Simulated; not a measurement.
BaTiO3: computed property card

BaTiO3:
```
BaTiO3
1.0
    3.92699     0.00000     0.00000
    0.00000     3.92699     0.00000
    0.00000     0.00000     3.97455
Ba Ti O
1 1 3
Direct
  0.50000   0.50000   0.57954
  0.00000   0.00000   0.09173
  0.00000   0.50000   0.06513
  0.50000   0.00000   0.06513
  0.00000   0.00000   0.55846
```

Space group P4mm (No. 99); conventional cell a = b = 3.9270 Å, c = 3.9745 Å, α = β = γ = 90.00°.

Method: the unnamed program at the LDA level (PAW). The cell and atoms are relaxed at this level. Other levels are named where they apply.

**Cell and energy**

| Property | Result |
|---|---|
| Volume per atom | 12.26 Å³ |
| Density | 6.32 g/cm³ |
| Formation energy from the elements (no fitted shifts) | -3.33 eV/atom |

**Electronic structure**

| Quantity | Value |
|---|---|
| Band gap | 1.85 eV (indirect) |
| Valence-band maximum | at A |
| Conduction-band minimum | at Γ |
| Smallest direct gap on the standard path | 2.09 eV |
| Electron effective mass | 0.38, 0.38, 7.1 mₑ (principal values) |
| Hole effective mass | 0.78, 0.78, 21 mₑ (principal values) |

**Mechanics**

| Property | Result |
|---|---|
| Bulk modulus (Birch–Murnaghan fit) | 149 GPa |
| Pressure derivative B′ | 9.0 |

**Dielectric response**

| Item | Value |
|---|---|
| Electronic dielectric constant ε∞ (DFPT) | 6.56 (xx = yy), 6.04 (zz) |
| Born charges (a third of the trace) | Ba +2.79, Ti +6.85, O -3.29 to -3.07 e |
| Largest static χ(2) component | 36 pm/V |

**Phonons**

| Item | Result |
|---|---|
| Highest zone-centre frequency (without LO–TO term) | 509 cm⁻¹ |
| Zone-centre stability | unstable, softest mode 96i cm⁻¹ |
| Dynamical stability on the path | unstable, down to 99i cm⁻¹ |

Measured values beside these (the calculation is for a static lattice, so differences also hold thermal and zero-point effects unless the basis says static lattice):

```tsv
quantity	measured	LDA	basis and source
gap (eV)	3.26	1.85 (no spin–orbit coupling)	optical gap; temperature not stated; as given in Jiangang He, Cesare Franchini, Journal of Physics Condensed Matter (2017), arXiv:1706.08159
```

The cell was relaxed with LDA under the symmetry of its start. No spin polarisation was allowed. The references are the lowest solids computed at this level, not always the standard phases (solids in place of the gases). Scalar-relativistic: spin–orbit coupling is off unless named, which matters more the heavier the elements.

Potentials: the earlier of the program's two PAW sets. The files were generated under PBE; for other functionals the program regenerates the frozen cores, and for LDA and PBEsol the local potential too.
